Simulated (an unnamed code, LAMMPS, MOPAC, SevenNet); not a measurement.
Ladder of methods for the elastic constant C11 of antifluorite Mg2Si

Reference value: 121 GPa (measured, temperature not stated, no zero-point or thermal correction; as tabulated in Råsander and Moram (2015), arXiv:1505.02379).

```json
[
 {"level (code)": "MEAM AlSiMgCuFe.meam (LAMMPS)", "value (GPa)": "90.8", "cell (Å³/atom)": "23.05"},
 {"level (code)": "PM7 semi-empirical Hartree-Fock (MOPAC)", "value (GPa)": "307", "cell (Å³/atom)": "18.56"},
 {"level (code)": "SevenNet-0", "value (GPa)": "80.6", "cell (Å³/atom)": "21.47"},
 {"level (code)": "SevenNet-l3i5", "value (GPa)": "90.9", "cell (Å³/atom)": "21.44"},
 {"level (code)": "LDA (unnamed code)", "value (GPa)": "124", "cell (Å³/atom)": "20.44"},
 {"level (code)": "PBE (unnamed code)", "value (GPa)": "…", "cell (Å³/atom)": "21.49"},
 {"level (code)": "PBEsol (unnamed code)", "value (GPa)": "…", "cell (Å³/atom)": "21.10"},
 {"level (code)": "HSE06 (unnamed code)", "value (GPa)": "126", "cell (Å³/atom)": "21.21"},
 {"level (code)": "PBE0 (unnamed code)", "value (GPa)": "…", "cell (Å³/atom)": "21.17"}
]
```

**Question.** Fill in the missing entries.

**Answer.** 
- PBE (unnamed code), value (GPa): 116
- PBEsol (unnamed code), value (GPa): 119
- PBE0 (unnamed code), value (GPa): 128

Differences against the reference: MEAM AlSiMgCuFe.meam -25 %, PM7 semi-empirical Hartree-Fock (MOPAC) +154 %, SevenNet-0 -33 %, SevenNet-l3i5 -25 %, LDA +2.5 %, PBE -4.1 %, PBEsol -1.7 %, HSE06 +4.1 %, PBE0 +5.8 %.

Leaving aside MEAM AlSiMgCuFe.meam (doubt noted below): The reference's temperature isn't stated, so close values are not ranked against it. Off by more than 25 %, or 35 % on the side where a correction would as a rule narrow the miss (bounds picked here): PM7 semi-empirical Hartree-Fock (MOPAC) (+154 %), SevenNet-0 (-33 %).

The measured value isn't corrected to a static lattice, so vibrations enter the comparison. A static lattice is as a rule stiffer than a warm one, by over a tenth in soft solids.  MEAM AlSiMgCuFe.meam: the potential file covers more elements than this solid holds. PM7 semi-empirical Hartree-Fock (MOPAC): the method was fitted mainly to molecules. PM7 semi-empirical Hartree-Fock (MOPAC): the run uses a supercell at the zone centre in place of a k mesh. Each level is taken at its own relaxed cell. K meshes differ between the levels. The unnamed code's density-functional and Hartree–Fock values are scalar-relativistic unless marked +SOC, with PAW data made under PBE.

Empirical potentials (MEAM AlSiMgCuFe.meam) are fitted to chosen data: where that held the value shown, agreement is built in, and what lay outside the fit can be far off. Machine-learned potentials (SevenNet-0, SevenNet-l3i5) are trained on DFT data: a solid inside that data is no test of them.

Differences are worked out from the printed values.
